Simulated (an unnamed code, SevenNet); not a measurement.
## Zinc-blende GaAs: properties by level of theory

Reference values: lattice constant a 5.64 Å (measured, static lattice: zero-point anharmonic expansion removed; as tabulated in Mejia-Rodriguez and Trickey (2018), arXiv:1807.09216); formation enthalpy -0.37 eV/atom (measured, 298 K, no zero-point or thermal correction, sources range from -0.384 to -0.368; as tabulated in Zhang et al. (2018), doi:10.1038/s41524-018-0065-z).

```
level (code)           equilibrium lattice constant a (Å)  enthalpy of formation (eV/atom)
---------------------  ----------------------------------  -------------------------------
SevenNet-0 (SevenNet)                               5.751                           -0.346
r²SCAN-D4 (unnamed code)                                  5.644                           -0.449
HSE06 (unnamed code)                                      5.683                           -0.452
```

Differences from the reference values (errors of the level alone only where the reference is corrected to a static lattice):

```
level       lattice constant a (%)  formation enthalpy (eV/atom)
----------  ----------------------  ----------------------------
SevenNet-0                   +1.97                        +0.024
r²SCAN-D4                    +0.07                        -0.079
HSE06                        +0.76                        -0.082
```

Nearest: lattice constant a, r²SCAN-D4; formation enthalpy, SevenNet-0 (r²SCAN-D4 and HSE06 are not told apart by this reference).

Machine-learned potentials (SevenNet-0) are trained on DFT data, which may include these solids.

Caveats: the HSE06 formation enthalpy also rests on elemental Ga, a metal, where hybrids are sensitive to the k mesh and can open a false gap. The unnamed code's density-functional and Hartree–Fock values are scalar-relativistic unless marked +SOC, with PAW data made under PBE.

Differences are worked out from the printed values.

The unnamed code is a first-principles code.
